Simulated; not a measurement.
TiC (rock salt, Fm-3m), PBE (plane waves, PAW), all energies at zero smearing, with the estimated change up to a 700 eV cutoff added, with one set of potentials and settings (totals compare only within such a set). Cell of 2 atoms (1 C, 1 Ti): -2752.276 eV.

```tsv
element	reference phase	E (eV/atom)
C	P6_3/mmc, 4 atoms in the cell	-250.9479
Ti	P6/mmm, 3 atoms in the cell	-2499.6739
```

Formation energy per atom, worked out: (-2752.276 − 1×(-250.9479) − 1×(-2499.6739))/2 = -0.827 eV/atom (-80 kJ per mol of atoms), at 0 K, without zero-point energy or fitted corrections.

Measured, for comparison: ΔH_f (eV/atom) -0.96 [room temperature; 298 K; as given in Amanda Wang, Ryan Kingsbury, Matthew McDermott et al., Scientific Reports (2021), doi:10.1038/s41598-021-94550-5] against -0.83. The calculation is for a static lattice.

The PBE relaxation kept the symmetry of its start. No spin polarisation was allowed. The references are the lowest solids computed at this level, not always the standard phases.

Potentials: the later of the program's two PAW sets.
